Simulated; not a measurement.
**NaC (quartet): one geometry, many settings at distance C1–Na2 = 2.394 Å**

What do other methods and options give for NaC (quartet) at this geometry, and how long do they take?

The runs use an electronic-structure code, Gaussian basis; the settings change from run to run.

55 further runs of the same task are left out: 42 for a known fault of the program, 10 that didn't finish, 3 set aside as unsound or not needed. Runs told in other sessions of the task aren't counted.

### 1 What is computed

The geometry derives from a PBE0/def2-TZVP stationary point (not a proven minimum). One bond is set to the value named and the two fragments are kept rigid.

2 atoms, charge 0, spin multiplicity 4.

Atoms are counted from 1 here; the program's logs count them from 0.

Bond lengths: C1–Na2 2.394 Å.

Coordinates:

```
atom   x (Å)   y (Å)   z (Å)
  C1  0.0000  0.0000  0.0000
 Na2  0.0000  0.0000  2.3940
```

### 2 HF (ROHF)/aug-cc-pVDZ

Input file in.yaml:

```yaml
crystal:
  periodic: [false, false, false]
  atoms:
    - {symbol: C, position_ang: [0.000000, 0.000000, 0.000000]}
    - {symbol: Na, position_ang: [0.000000, 0.000000, 2.394000]}
basis:
  gaussian: {orbitals: aug-cc-pVDZ}
magnetization: {spin_polarized: false, initial_magnetization: 3}
hamiltonian: {xc: hf}
scf: {lower_state_search: light}
output: {orbitals: {seedname: orbitals}}
```

Launch:

```sh
dft run in.yaml --threads 1 --pin off --events-out ev --progress --plain --max-ram 2393MiB
```

Log:

```text
Functional definition: HF
  name "HF"
  cite "Fock, Z. Phys. 61, 126 (1930) doi:10.1007/BF01340294"
  parent pbe
  exchange = exact_x
  correlation = 0
493 factors; integrals over basis functions are off by at most 5.1e-4 eV
mean field evaluation 1: about -5430.5560 eV, gradient 8.3e0 eV
mean field evaluation 2: about -5430.5594 eV, gradient 8.3e0 eV
mean field evaluation 4: about -5430.6051 eV, gradient 7.3e0 eV
mean field evaluation 8: about -5430.6051 eV, gradient 7.3e0 eV
mean field evaluation 16: about -5426.9030 eV, gradient 2.8e1 eV
mean field -5430.96639174 eV, -199.5843336551 hartree, gradient 1.3e-5 eV, S^2 3.750000; 0 other end points of the search recorded, 0 dependent functions left out
reference -5430.96639174 eV, -199.5843336551 hartree; 10, 7 occupied and 40, 43 virtual orbitals, 493 factors
Total energy: -5430.96639174 eV, -199.5843336551 hartree
```

Wall time 0.36 s (1 thread of Arm Neoverse V1, shared host).

### 3 BCCD(T) on UHF/STO-3G

Input file in.yaml:

```yaml
crystal:
  periodic: [false, false, false]
  atoms:
    - {symbol: C, position_ang: [0.000000, 0.000000, 0.000000]}
    - {symbol: Na, position_ang: [0.000000, 0.000000, 2.394000]}
basis:
  gaussian: {orbitals: STO-3G}
magnetization: {spin_polarized: true, initial_magnetization: 3}
correlation: {method: bccd_t, electrons: outside_noble_gas}
output: {forces: true}
```

The command is unchanged.

Log:

```text
Functional definition: HF
  name "HF"
  cite "Fock, Z. Phys. 61, 126 (1930) doi:10.1007/BF01340294"
  parent pbe
  exchange = exact_x
  correlation = 0
144 factors; integrals over basis functions are off by at most 2.6e-4 eV
mean field evaluation 1: about -5360.8046 eV, gradient 9.0e0 eV
mean field evaluation 2: about -5360.8075 eV, gradient 9.0e0 eV
mean field evaluation 4: about -5361.5105 eV, gradient 1.1e0 eV
mean field evaluation 8: about -5361.5416 eV, gradient 3.9e-4 eV
mean field evaluation 16: about -5361.5335 eV, gradient 7.1e-2 eV
mean field -5361.54155577 eV, -197.0330179911 hartree, gradient 4.1e-6 eV, S^2 3.751285; 0 other end points of the search recorded, 0 dependent functions left out
6 core orbitals not correlated: weight in the atoms' cores, before any rotation towards them, 0.999 or more for the frozen orbitals, at most 0.000 for the correlated occupied ones
reference -5361.54155577 eV, -197.0330179911 hartree; 4, 1 occupied and 4, 7 virtual orbitals, 144 factors
second order -0.14922277 eV of doubles, -0.00000000 eV of singles
cycle   1  -0.19151679 eV  change   -4.2e-2 eV  update   2.8e-2
cycle   2  -0.23000490 eV  change   -3.8e-2 eV  update   1.5e-2
cycle   3  -0.23831363 eV  change   -8.3e-3 eV  update   5.6e-3
cycle   4  -0.23897799 eV  change   -6.6e-4 eV  update   2.3e-3
cycle   5  -0.23933795 eV  change   -3.6e-4 eV  update   7.7e-4
cycle   6  -0.23968396 eV  change   -3.5e-4 eV  update   4.4e-4
cycle   7  -0.23969732 eV  change   -1.3e-5 eV  update   1.7e-4
cycle   8  -0.23971284 eV  change   -1.6e-5 eV  update   6.9e-5
cycle   9  -0.23971366 eV  change   -8.2e-7 eV  update   1.9e-5
cycle  10  -0.23971041 eV  change    3.2e-6 eV  update   8.1e-6
cycle  11  -0.23971065 eV  change   -2.4e-7 eV  update   2.1e-6
perturbative correction -0.00428069 eV, -0.0001573125 hartree
the calculation of the forces begins
Total energy: -5361.78554710 eV, -197.0419845072 hartree
Atom 0 at     0.000000     0.000000     0.000000 Å, force    -0.000000     0.000000     3.374419 eV/Å
Atom 1 at     0.000000     0.000000     2.394000 Å, force    -0.000000    -0.000000    -3.374419 eV/Å
Dipole moment:     0.000000     0.000000     1.717475 e Å
```

Wall time 0.27 s (1 thread of Arm Neoverse V1, shared host).

From the report: ⟨S²⟩ of the determinant 3.751 (pure quartet: 3.75); correlation -0.2440 eV; largest double amplitude 0.04.

### 4 HF (UHF)/6-31G*

Input file in.yaml:

```yaml
crystal:
  periodic: [false, false, false]
  atoms:
    - {symbol: C, position_ang: [0.000000, 0.000000, 0.000000]}
    - {symbol: Na, position_ang: [0.000000, 0.000000, 2.394000]}
basis:
  gaussian: {orbitals: "6-31G*"}
magnetization: {spin_polarized: true, initial_magnetization: 3}
hamiltonian: {xc: hf}
accuracy: high
scf: {lower_state_search: off}
output: {orbitals: {seedname: orbitals}}
```

Same command.

Log:

```text
Functional definition: HF
  name "HF"
  cite "Fock, Z. Phys. 61, 126 (1930) doi:10.1007/BF01340294"
  parent pbe
  exchange = exact_x
  correlation = 0
these checks for a lower state are left out or cut short: stability, starts, cluster_reference, orbital_swaps, neighbouring_geometries, increment
570 factors; integrals over basis functions are off by at most 3.1e-9 eV
mean field evaluation 1: about -5429.6757 eV, gradient 9.6e0 eV
mean field evaluation 2: about -5429.6851 eV, gradient 9.5e0 eV
mean field evaluation 4: about -5430.3604 eV, gradient 8.5e-1 eV
mean field evaluation 8: about -5430.3781 eV, gradient 1.5e-3 eV
mean field -5430.37808894 eV, -199.5627139259 hartree, gradient 4.8e-8 eV, S^2 3.755715; 0 other end points of the search recorded, 0 dependent functions left out
reference -5430.37808894 eV, -199.5627139259 hartree; 10, 7 occupied and 24, 27 virtual orbitals, 570 factors
Total energy: -5430.37808894 eV, -199.5627139259 hartree
Checks for a lower state left out: stability, starts, cluster_reference, orbital_swaps, neighbouring_geometries, increment
```

It took 0.27 s on 1 thread of Arm Neoverse V1, shared host.

From the report: ⟨S²⟩ of the determinant 3.756 (pure quartet: 3.75).

### 5 BCCD on UHF/def2-TZVP

Input file in.yaml:

```yaml
crystal:
  periodic: [false, false, false]
  atoms:
    - {symbol: C, position_ang: [0.000000, 0.000000, 0.000000]}
    - {symbol: Na, position_ang: [0.000000, 0.000000, 2.394000]}
basis:
  gaussian: {orbitals: def2-TZVP}
magnetization: {spin_polarized: true, initial_magnetization: 3}
correlation: {method: bccd, electrons: outside_noble_gas}
```

Launched as before.

Log:

```text
Functional definition: HF
  name "HF"
  cite "Fock, Z. Phys. 61, 126 (1930) doi:10.1007/BF01340294"
  parent pbe
  exchange = exact_x
  correlation = 0
477 factors; integrals over basis functions are off by at most 1.0e-3 eV
mean field evaluation 1: about -5430.3481 eV, gradient 1.1e1 eV
mean field evaluation 2: about -5430.3626 eV, gradient 1.1e1 eV
mean field evaluation 4: about -5431.1095 eV, gradient 8.6e-1 eV
mean field evaluation 8: about -5431.1260 eV, gradient 6.9e-2 eV
mean field evaluation 16: about -5430.3481 eV, gradient 1.1e1 eV
mean field evaluation 32: about -5429.3455 eV, gradient 1.3e0 eV
mean field evaluation 64: about -5427.7149 eV, gradient 3.5e-1 eV
mean field -5431.12623502 eV, -199.5902077874 hartree, gradient 2.1e-6 eV, S^2 3.755745; 2 other end points of the search recorded, 0 dependent functions left out
determinant -5431.12623502 eV, -199.5902077874 hartree, with singles and doubles -5434.12314622 eV, -199.7003422426 hartree
determinant -5429.40725688 eV, -199.5270365058 hartree, with singles and doubles -5431.84508597 eV, -199.6166250725 hartree
determinant -5427.74101155 eV, -199.4658031195 hartree, with singles and doubles -5430.17729971 eV, -199.5553350579 hartree
6 core orbitals not correlated: weight in the atoms' cores, before any rotation towards them, 1.000 or more for the frozen orbitals, at most 0.000 for the correlated occupied ones
reference -5431.12623502 eV, -199.5902077874 hartree; 4, 1 occupied and 53, 56 virtual orbitals, 477 factors
second order -2.50320685 eV of doubles, -0.00000000 eV of singles
cycle   1  -2.93653239 eV  change   -2.4e-1 eV  update   1.9e-2
cycle   2  -2.94260584 eV  change   -6.1e-3 eV  update   6.0e-3
cycle   3  -2.94411409 eV  change   -1.5e-3 eV  update   3.5e-3
cycle   4  -2.94508852 eV  change   -9.7e-4 eV  update   1.7e-3
cycle   5  -2.94547175 eV  change   -3.8e-4 eV  update   7.2e-4
cycle   6  -2.94543125 eV  change    4.0e-5 eV  update   2.7e-4
cycle   7  -2.94540870 eV  change    2.3e-5 eV  update   1.2e-4
cycle   8  -2.94542537 eV  change   -1.7e-5 eV  update   5.7e-5
cycle   9  -2.94542438 eV  change    1.0e-6 eV  update   2.7e-5
cycle  10  -2.94541674 eV  change    7.6e-6 eV  update   1.3e-5
cycle  11  -2.94541619 eV  change    5.5e-7 eV  update   5.6e-6
Total energy: -5434.07165121 eV, -199.6984498360 hartree
```

It took 2 s on 1 thread of Arm Neoverse V1, shared host.

From the report: ⟨S²⟩ of the determinant 3.756 (pure quartet: 3.75); correlation -2.9454 eV; largest double amplitude 0.03.

### 6 CCSDT on ROHF/6-31G

Input file in.yaml:

```yaml
crystal:
  periodic: [false, false, false]
  atoms:
    - {symbol: C, position_ang: [0.000000, 0.000000, 0.000000]}
    - {symbol: Na, position_ang: [0.000000, 0.000000, 2.394000]}
basis:
  gaussian: {orbitals: 6-31G}
magnetization: {spin_polarized: false, initial_magnetization: 3}
correlation: {method: ccsdt, electrons: all}
```

The command is unchanged.

Log:

```text
Functional definition: HF
  name "HF"
  cite "Fock, Z. Phys. 61, 126 (1930) doi:10.1007/BF01340294"
  parent pbe
  exchange = exact_x
  correlation = 0
447 factors; integrals over basis functions are off by at most 2.5e-7 eV
mean field evaluation 1: about -5429.8596 eV, gradient 6.8e0 eV
mean field evaluation 2: about -5429.8776 eV, gradient 6.8e0 eV
mean field evaluation 4: about -5426.8506 eV, gradient 1.5e1 eV
mean field evaluation 8: about -5429.9407 eV, gradient 3.3e0 eV
mean field evaluation 16: about -5430.2482 eV, gradient 3.9e-6 eV
mean field evaluation 32: about -5426.5923 eV, gradient 1.5e1 eV
mean field evaluation 64: about -5427.9357 eV, gradient 4.4e0 eV
mean field evaluation 96: about -5427.1039 eV, gradient 7.5e-1 eV
mean field -5430.24815626 eV, -199.5579389881 hartree, gradient 3.9e-6 eV, S^2 3.750000; 3 other end points of the search recorded, 0 dependent functions left out
mean field evaluation 128: about -5430.2884 eV, gradient 1.7e-3 eV
determinant -5430.24815626 eV, -199.5579389881 hartree, with singles and doubles -5431.59744916 eV, -199.6075245878 hartree
determinant -5428.71069650 eV, -199.5014383840 hartree, with singles and doubles -5429.87728093 eV, -199.5443095712 hartree
determinant -5427.05649021 eV, -199.4406474242 hartree, with singles and doubles -5428.20602608 eV, -199.4828920882 hartree
reference -5430.24815626 eV, -199.5579389881 hartree; 10, 7 occupied and 12, 15 virtual orbitals, 447 factors
second order -0.99621706 eV of doubles, -0.02445716 eV of singles
cycle   1  -1.21252219 eV  change   -1.9e-1 eV  update   6.3e-2
cycle   2  -1.31686792 eV  change   -1.0e-1 eV  update   3.2e-2
cycle   3  -1.38734985 eV  change   -7.0e-2 eV  update   2.6e-2
cycle   4  -1.39269069 eV  change   -5.3e-3 eV  update   9.6e-3
cycle   5  -1.39096477 eV  change    1.7e-3 eV  update   6.3e-3
cycle   6  -1.39171309 eV  change   -7.5e-4 eV  update   2.8e-3
cycle   7  -1.39230485 eV  change   -5.9e-4 eV  update   1.5e-3
cycle   8  -1.39234939 eV  change   -4.5e-5 eV  update   6.8e-4
cycle   9  -1.39242937 eV  change   -8.0e-5 eV  update   3.5e-4
cycle  10  -1.39246282 eV  change   -3.3e-5 eV  update   1.7e-4
cycle  11  -1.39242466 eV  change    3.8e-5 eV  update   8.6e-5
cycle  12  -1.39243124 eV  change   -6.6e-6 eV  update   5.1e-5
cycle  13  -1.39242388 eV  change    7.4e-6 eV  update   2.4e-5
cycle  14  -1.39242505 eV  change   -1.2e-6 eV  update   1.5e-5
cycle  15  -1.39243236 eV  change   -7.3e-6 eV  update   1.0e-5
cycle  16  -1.39243616 eV  change   -3.8e-6 eV  update   5.4e-6
cycle  17  -1.39243745 eV  change   -1.3e-6 eV  update   2.7e-6
cycle  18  -1.39243687 eV  change    5.7e-7 eV  update   1.7e-6
Total energy: -5431.64059313 eV, -199.6091100993 hartree
```

Run time: 3.6 s. Hardware: 1 thread of Arm Neoverse V1, shared host.

From the report: correlation -1.3924 eV; T1 0.022; largest double amplitude 0.04.

### 7 HF (ROHF)/6-31G

in.yaml, as its differences from that of step 6:

```diff
@@ -8,2 +8,3 @@
 magnetization: {spin_polarized: false, initial_magnetization: 3}
-correlation: {method: ccsdt, electrons: all}
+hamiltonian: {xc: hf}
+output: {orbitals: {seedname: orbitals}}
```

Launched as before.

Log:

```text
Functional definition: HF
  name "HF"
  cite "Fock, Z. Phys. 61, 126 (1930) doi:10.1007/BF01340294"
  parent pbe
  exchange = exact_x
  correlation = 0
259 factors; integrals over basis functions are off by at most 1.3e-4 eV
mean field evaluation 1: about -5429.8582 eV, gradient 6.8e0 eV
mean field evaluation 2: about -5429.8774 eV, gradient 6.8e0 eV
mean field evaluation 4: about -5426.8425 eV, gradient 1.5e1 eV
mean field evaluation 8: about -5429.9401 eV, gradient 3.3e0 eV
mean field evaluation 16: about -5430.2480 eV, gradient 3.1e-5 eV
mean field -5430.24796085 eV, -199.5579318070 hartree, gradient 3.1e-5 eV, S^2 3.750000; 0 other end points of the search recorded, 0 dependent functions left out
reference -5430.24796085 eV, -199.5579318070 hartree; 10, 7 occupied and 12, 15 virtual orbitals, 259 factors
Total energy: -5430.24796085 eV, -199.5579318070 hartree
```

Wall time 0.12 s (1 thread of Arm Neoverse V1, shared host).

### 8 CCSDT(Q)/B on UHF/def2-SVP

Input file in.yaml:

```yaml
crystal:
  periodic: [false, false, false]
  atoms:
    - {symbol: C, position_ang: [0.000000, 0.000000, 0.000000]}
    - {symbol: Na, position_ang: [0.000000, 0.000000, 2.394000]}
basis:
  gaussian: {orbitals: def2-SVP}
magnetization: {spin_polarized: true, initial_magnetization: 3}
correlation: {method: ccsdt_q_b, electrons: valence}
```

Launched as before.

Log:

```text
Functional definition: HF
  name "HF"
  cite "Fock, Z. Phys. 61, 126 (1930) doi:10.1007/BF01340294"
  parent pbe
  exchange = exact_x
  correlation = 0
455 factors; integrals over basis functions are off by at most 2.6e-7 eV
mean field evaluation 1: about -5427.5849 eV, gradient 8.9e0 eV
mean field evaluation 2: about -5427.6111 eV, gradient 8.7e0 eV
mean field evaluation 4: about -5428.2635 eV, gradient 8.1e-1 eV
mean field evaluation 8: about -5428.2860 eV, gradient 8.8e-4 eV
mean field evaluation 16: about -5428.2511 eV, gradient 8.1e-1 eV
mean field evaluation 32: about -5426.4950 eV, gradient 6.2e-2 eV
mean field evaluation 64: about -5424.5495 eV, gradient 6.7e-3 eV
mean field evaluation 96: about -5426.4949 eV, gradient 5.5e-2 eV
mean field -5428.28603707 eV, -199.4858324379 hartree, gradient 9.7e-6 eV, S^2 3.756478; 1 other end points of the search recorded, 0 dependent functions left out
determinant -5428.28603707 eV, -199.4858324379 hartree, with singles and doubles -5430.55035880 eV, -199.5690447267 hartree
determinant -5426.49512129 eV, -199.4200174969 hartree, with singles and doubles -5428.47249051 eV, -199.4926844754 hartree
2 core orbitals not correlated: weight in the atoms' cores, before any rotation towards them, 1.000 or more for the frozen orbitals, at most 0.000 for the correlated occupied ones
reference -5428.28603707 eV, -199.4858324379 hartree; 8, 5 occupied and 19, 22 virtual orbitals, 455 factors
second order -1.84964187 eV of doubles, -0.00000000 eV of singles
cycle   1  -2.14478832 eV  change   -3.0e-1 eV  update   4.9e-2
cycle   2  -2.26728299 eV  change   -1.2e-1 eV  update   2.6e-2
cycle   3  -2.32465653 eV  change   -5.7e-2 eV  update   1.9e-2
cycle   4  -2.33152955 eV  change   -6.9e-3 eV  update   9.3e-3
cycle   5  -2.32980002 eV  change    1.7e-3 eV  update   5.7e-3
cycle   6  -2.32852443 eV  change    1.3e-3 eV  update   2.4e-3
cycle   7  -2.32852864 eV  change   -4.2e-6 eV  update   1.4e-3
cycle   8  -2.32911243 eV  change   -5.8e-4 eV  update   6.7e-4
cycle   9  -2.32922200 eV  change   -1.1e-4 eV  update   3.6e-4
cycle  10  -2.32912119 eV  change    1.0e-4 eV  update   2.2e-4
cycle  11  -2.32901924 eV  change    1.0e-4 eV  update   8.2e-5
cycle  12  -2.32900992 eV  change    9.3e-6 eV  update   5.0e-5
cycle  13  -2.32902848 eV  change   -1.9e-5 eV  update   2.5e-5
cycle  14  -2.32904745 eV  change   -1.9e-5 eV  update   1.3e-5
cycle  15  -2.32905745 eV  change   -1.0e-5 eV  update   9.1e-6
cycle  16  -2.32905755 eV  change   -9.6e-8 eV  update   4.9e-6
cycle  17  -2.32905642 eV  change    1.1e-6 eV  update   2.4e-6
cycle  18  -2.32905510 eV  change    1.3e-6 eV  update   1.2e-6
perturbative correction -0.00277918 eV, -0.0001021328 hartree
Total energy: -5430.61787134 eV, -199.5715257668 hartree
```

Run time: 11 s. Hardware: 1 thread of Arm Neoverse V1, shared host.

From the report: ⟨S²⟩ of the determinant 3.756 (pure quartet: 3.75); correlation -2.3318 eV; T1 0.018; largest double amplitude 0.03.

### 9 NEVPT4(SD)(3,6)/6-31G*

Input file in.yaml:

```yaml
crystal:
  periodic: [false, false, false]
  atoms:
    - {symbol: C, position_ang: [0.000000, 0.000000, 0.000000]}
    - {symbol: Na, position_ang: [0.000000, 0.000000, 2.394000]}
basis:
  gaussian: {orbitals: "6-31G*"}
magnetization: {spin_polarized: false, initial_magnetization: 3}
correlation: {method: fic_nevpt4_sd, electrons: outside_noble_gas, active_space: {window: {electrons: 3, orbitals: 6}}}
```

Same command.

Log:

```text
Functional definition: HF
  name "HF"
  cite "Fock, Z. Phys. 61, 126 (1930) doi:10.1007/BF01340294"
  parent pbe
  exchange = exact_x
  correlation = 0
301 factors; integrals over basis functions are off by at most 5.5e-4 eV
mean field evaluation 1: about -5429.9700 eV, gradient 7.1e0 eV
mean field evaluation 2: about -5429.9769 eV, gradient 7.2e0 eV
mean field evaluation 4: about -5427.1902 eV, gradient 1.4e1 eV
mean field evaluation 8: about -5430.0153 eV, gradient 3.4e0 eV
mean field evaluation 16: about -5430.3344 eV, gradient 1.5e-6 eV
mean field -5430.33439811 eV, -199.5611083177 hartree, gradient 1.5e-6 eV, S^2 3.750000; 0 other end points of the search recorded, 0 dependent functions left out
reference -5430.33439811 eV, -199.5611083177 hartree; 10, 7 occupied and 24, 27 virtual orbitals, 301 factors
state -5430.72468744 eV, -199.5754511861 hartree
state -5430.72468744 eV, -199.5754511861 hartree; corrected -5432.73947704 eV, -199.6494933383 hartree
Total energy: -5432.73947704 eV, -199.6494933383 hartree
```

Wall time 0.84 s (1 thread of Arm Neoverse V1, shared host).

From the report: 8 determinants; active occupations 0.99, 0.99, 0.99, 0.01, 0.01, 0.01.

### 10 CCSD on UHF/STO-3G

Input file in.yaml:

```yaml
crystal:
  periodic: [false, false, false]
  atoms:
    - {symbol: C, position_ang: [0.000000, 0.000000, 0.000000]}
    - {symbol: Na, position_ang: [0.000000, 0.000000, 2.394000]}
basis:
  gaussian: {orbitals: STO-3G}
magnetization: {spin_polarized: true, initial_magnetization: 3}
correlation: {method: ccsd, electrons: all, diis_vectors: 12}
scf: {lower_state_search: off}
```

The command is unchanged.

Log:

```text
Functional definition: HF
  name "HF"
  cite "Fock, Z. Phys. 61, 126 (1930) doi:10.1007/BF01340294"
  parent pbe
  exchange = exact_x
  correlation = 0
these checks for a lower state are left out or cut short: stability, starts, cluster_reference, orbital_swaps, neighbouring_geometries, increment
144 factors; integrals over basis functions are off by at most 2.6e-4 eV
mean field evaluation 1: about -5360.8046 eV, gradient 9.0e0 eV
mean field evaluation 2: about -5360.8075 eV, gradient 9.0e0 eV
mean field evaluation 4: about -5361.5105 eV, gradient 1.1e0 eV
mean field evaluation 8: about -5361.5416 eV, gradient 3.9e-4 eV
mean field -5361.54155577 eV, -197.0330179911 hartree, gradient 4.1e-6 eV, S^2 3.751285; 0 other end points of the search recorded, 0 dependent functions left out
reference -5361.54155577 eV, -197.0330179911 hartree; 10, 7 occupied and 4, 7 virtual orbitals, 144 factors
second order -1.23427124 eV of doubles, -0.00000000 eV of singles
cycle   1  -1.26347380 eV  change   -2.9e-2 eV  update   3.7e-2
cycle   2  -1.33144375 eV  change   -6.8e-2 eV  update   1.7e-2
cycle   3  -1.35052214 eV  change   -1.9e-2 eV  update   8.6e-3
cycle   4  -1.35064488 eV  change   -1.2e-4 eV  update   2.5e-3
cycle   5  -1.35115446 eV  change   -5.1e-4 eV  update   1.1e-3
cycle   6  -1.35141923 eV  change   -2.6e-4 eV  update   5.1e-4
cycle   7  -1.35157411 eV  change   -1.5e-4 eV  update   2.4e-4
cycle   8  -1.35158427 eV  change   -1.0e-5 eV  update   7.3e-5
cycle   9  -1.35157202 eV  change    1.2e-5 eV  update   2.7e-5
cycle  10  -1.35157141 eV  change    6.1e-7 eV  update   8.7e-6
Total energy: -5362.89312718 eV, -197.0826873243 hartree
Checks for a lower state left out: stability, starts, cluster_reference, orbital_swaps, neighbouring_geometries, increment
```

Run time: 0.24 s. Hardware: 1 thread of Arm Neoverse V1, shared host.

From the report: ⟨S²⟩ of the determinant 3.751 (pure quartet: 3.75); correlation -1.3516 eV; T1 0.010; largest double amplitude 0.04.

### 11 All runs side by side

```
                     level         correlated  functions  energy (eV)    time
     HF (ROHF)/aug-cc-pVDZ                            50   -5430.9664  0.36 s
     BCCD(T) on UHF/STO-3G  outside noble gas         14   -5361.7855  0.27 s
           HF (UHF)/6-31G*                            34   -5430.3781  0.27 s
     BCCD on UHF/def2-TZVP  outside noble gas         63   -5434.0717     2 s
       CCSDT on ROHF/6-31G                all         22   -5431.6406   3.6 s
           HF (ROHF)/6-31G                            22   -5430.2480  0.12 s
CCSDT(Q)/B on UHF/def2-SVP            valence         29   -5430.6179    11 s
    NEVPT4(SD)(3,6)/6-31G*  outside noble gas         34   -5432.7395  0.84 s
        CCSD on UHF/STO-3G                all         14   -5362.8931  0.24 s
```

### 12 Outcome

| quantity | value |
| --- | --- |
| runs | 9 |
| quickest | HF (ROHF)/6-31G, 0.12 s |
| slowest | CCSDT(Q)/B on UHF/def2-SVP, 11 s |

**Reading.** Total energies in different bases, with other cores or another treatment of relativity can't be set against each other. CCSDT(Q)/B on UHF/def2-SVP took 92 times as long as HF (ROHF)/6-31G; the jobs differ in more than the method.
